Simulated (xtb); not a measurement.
xtb input (GFN2-xTB):

```bash
xtb mol.xyz --gfn 2 --ohess tight --chrg 0 --uhf 0
```
mol.xyz:
```
12

C      0.00402273     1.04274442     0.13470938
C      0.02257642    -1.09017883     0.12995987
C     -1.06183551     0.02824606    -0.12015804
C      1.08375478    -0.02701102    -0.10975972
H     -0.01362533     1.94777432    -0.45779006
H     -0.01104950     1.37468611     1.22028118
H      0.00963208    -1.97502721    -0.41685503
H     -0.03779613    -1.34624117     1.20021375
H     -2.01785157    -0.03713106     0.47913259
H     -1.33707983    -0.03100687    -1.23824815
H      1.98202966    -0.02269073     0.44786564
H      1.32191350    -0.00008952    -1.19626429
```

Output:

```
           -------------------------------------------------
          |                Calculation Setup                |
           -------------------------------------------------

           -------------------------------------------------
          |                 G F N 2 - x T B                 |
           -------------------------------------------------

        Reference                      10.1021/acs.jctc.8b01176
      * Hamiltonian:
        H0-scaling (s, p, d)           1.850000    2.230000    2.230000
        zeta-weighting                 0.500000
      * Dispersion:
        s8                             2.700000
        a1                             0.520000
        a2                             5.000000
        s9                             5.000000
      * Repulsion:
        kExp                           1.500000    1.000000
        rExp                           1.000000
      * Coulomb:
        alpha                          2.000000
        third order                    shell-resolved
        anisotropic                    true
        a3                             3.000000
        a5                             4.000000
        cn-shift                       1.200000
        cn-exp                         4.000000
        max-rad                        5.000000

          ...................................................
          :                      SETUP                      :
          :.................................................:
          :  # basis functions                  24          :
          :  # atomic orbitals                  24          :
          :  # shells                           16          :
          :  # electrons                        24          :
          :  max. iterations                   250          :
          :  Hamiltonian                  GFN2-xTB          :
          :  restarted?                      false          :
          :  GBSA solvation                  false          :
          :  PC potential                    false          :
          :  electronic temp.          300.0000000     K    :
          :  accuracy                    1.0000000          :
          :  -> integral cutoff          0.2500000E+02      :
          :  -> integral neglect         0.1000000E-07      :
          :  -> SCF convergence          0.1000000E-05 Eh   :
          :  -> wf. convergence          0.1000000E-03 e    :
          :  Broyden damping             0.4000000          :
          :  net charge                          0          :
          :  unpaired electrons                  0          :
          ...................................................

 iter      E             dE          RMSdq      gap      omega  full diag
   1    -12.7591358 -0.127591E+02  0.264E+00   11.83       0.0  T
   2    -12.7930401 -0.339044E-01  0.158E+00   11.57       1.0  T
   3    -12.7933356 -0.295421E-03  0.842E-01   11.56       1.0  T
   4    -12.7934094 -0.738162E-04  0.941E-02   11.57       1.0  T
   5    -12.7934358 -0.264334E-04  0.536E-02   11.57       1.0  T
   6    -12.7934366 -0.780292E-06  0.375E-03   11.57       7.7  T
[...]
     2   6 C        7   1 H                                       1.0882174
     2   6 C        8   1 H                                       1.0882389
     3   6 C        9   1 H                                       1.0880258
     3   6 C       10   1 H                                       1.0880247
     4   6 C       11   1 H                                       1.0879998
     4   6 C       12   1 H                                       1.0879843 (min)

 * 2 distinct bonds (by element types)

   Z      Z             #   av. dist./Å        max./Å        min./Å
   1 H    6 C           8     1.0881170     1.0882389     1.0879843
   6 C    6 C           4     1.5365407     1.5365549     1.5365228

           -------------------------------------------------
          |               Frequency Printout                |
           -------------------------------------------------
 projected vibrational frequencies (cm⁻¹)
eigval :       -0.00    -0.00     0.00     0.00     0.00     0.00
eigval :       86.39   705.93   791.48   791.88   829.77   982.37
eigval :     1010.64  1010.72  1058.03  1095.30  1155.66  1174.86
eigval :     1208.37  1208.40  1249.93  1257.70  1269.13  1269.49
eigval :     1474.10  1480.03  1480.36  1503.41  2988.30  3002.40
eigval :     3004.52  3010.77  3016.05  3018.17  3020.35  3025.50
 reduced masses (amu)
   1:  9.15   2:  9.01   3:  8.84   4:  9.49   5: 10.21   6:  8.76   7:  4.92   8:  6.16
   9:  2.33  10:  2.33  11:  5.96  12:  1.01  13:  7.13  14:  7.13  15:  7.92  16: 10.25
  17:  7.18  18:  1.69  19:  3.26  20:  3.26  21:  4.27  22:  4.41  23:  5.72  24:  5.72
  25:  1.94  26:  2.00  27:  2.00  28:  2.23  29:  1.98  30:  2.02  31:  2.02  32:  1.53
  33:  1.49  34:  1.49  35:  1.50  36:  2.03
 IR intensities (km·mol⁻¹)
   1:  0.00   2:  0.00   3:  0.00   4:  0.00   5:  0.00   6:  0.00   7:  0.00   8:  5.85
   9:  0.36  10:  0.35  11:  1.42  12:  0.00  13:  0.02  14:  0.02  15:  0.00  16:  0.00
  17:  0.00  18:  0.00  19:  0.01  20:  0.01  21:  0.00  22:  0.00  23:  0.01  24:  0.01
  25:  0.00  26:  0.04  27:  0.04  28:  0.00  29:  0.16  30: 10.27  31: 10.71  32:  4.03
Molecule has the following symmetry elements: 3*(C2) (S4) 2*(sigma)
It seems to be the D2d point group
  33: 89.22  34: 88.46  35:  1.49  36:171.03
 Raman intensities (Ä⁴*amu⁻¹)
   1:  0.00   2:  0.00   3:  0.00   4:  0.00   5:  0.00   6:  0.00   7:  0.00   8:  0.00
   9:  0.00  10:  0.00  11:  0.00  12:  0.00  13:  0.00  14:  0.00  15:  0.00  16:  0.00
  17:  0.00  18:  0.00  19:  0.00  20:  0.00  21:  0.00  22:  0.00  23:  0.00  24:  0.00
  25:  0.00  26:  0.00  27:  0.00  28:  0.00  29:  0.00  30:  0.00  31:  0.00  32:  0.00
  33:  0.00  34:  0.00  35:  0.00  36:  0.00
 output can be read by thermo (or use thermo option).
 writing <g98.out> molden fake output.
 recommended (thermochemical) frequency scaling factor: 1.0
           -------------------------------------------------
          |             Thermodynamic Functions             |
           -------------------------------------------------

d2d symmetry found (for desy threshold:  0.10E+00) used in thermo

          ...................................................
          :                      SETUP                      :
          :.................................................:
          :  # frequencies                          30      :
          :  # imaginary freq.                       0      :
          :  linear?                             false      :
          :  only rotor calc.                    false      :
          :  symmetry                              d2d      :
          :  rotational number                       4      :
          :  scaling factor                  1.0000000      :
          :  rotor cutoff                   50.0000000 cm⁻¹ :
          :  imag. cutoff                  -20.0000000 cm⁻¹ :
          :.................................................:

    mode    ω/cm⁻¹     T·S(HO)/kcal·mol⁻¹    T·S(FR)/kcal·mol⁻¹   T·S(vib)
   ------------------------------------------------------------------------
       1     86.39    -1.11517 ( 89.91%)    -0.89357 ( 10.09%)    -1.09281
   ------------------------------------------------------------------------

   temp. (K)  partition function   enthalpy   heat capacity  entropy
                                   cal/mol     cal/K/mol   cal/K/mol   J/K/mol
 298.15  VIB   3.43                  886.373      8.188      5.349
         ROT  0.796E+04              888.752      2.981     20.830
         INT  0.273E+05             1775.126     11.169     26.179
         TR   0.407E+27             1481.254      4.968     37.978
         TOT                        3256.3796    16.1374    64.1568   268.4320

       T/K    H(0)-H(T)+PV         H(T)/Eh          T*S/Eh         G(T)/Eh
   ------------------------------------------------------------------------
    298.15    0.518937E-02    0.114951E+00    0.304830E-01    0.844685E-01
   ------------------------------------------------------------------------

         :::::::::::::::::::::::::::::::::::::::::::::::::::::
         ::                  THERMODYNAMIC                  ::
         :::::::::::::::::::::::::::::::::::::::::::::::::::::
         :: total free energy         -12.539210785100 Eh   ::
         ::.................................................::
         :: total energy              -12.623679275661 Eh   ::
         :: zero point energy           0.109762084173 Eh   ::
         :: G(RRHO) w/o ZPVE           -0.025293593612 Eh   ::
         :: G(RRHO) contrib.            0.084468490561 Eh   ::
         :::::::::::::::::::::::::::::::::::::::::::::::::::::

optimized geometry written to: xtbopt.xyz

           -------------------------------------------------
          | TOTAL ENERGY              -12.623679275661 Eh   |
          | TOTAL ENTHALPY            -12.508727820218 Eh   |
          | TOTAL FREE ENERGY         -12.539210785100 Eh   |
          | GRADIENT NORM               0.000218104876 Eh/α |
          | HOMO-LUMO GAP              12.527302957982 eV   |
           -------------------------------------------------

------------------------------------------------------------------------
------------------------------------------------------------------------
Note: The following floating-point exceptions are signalling: IEEE_UNDERFLOW_FLAG IEEE_DENORMAL
normal termination of xtb
 total:
 SCF:
 ANC optimizer:
 analytical hessian:
```
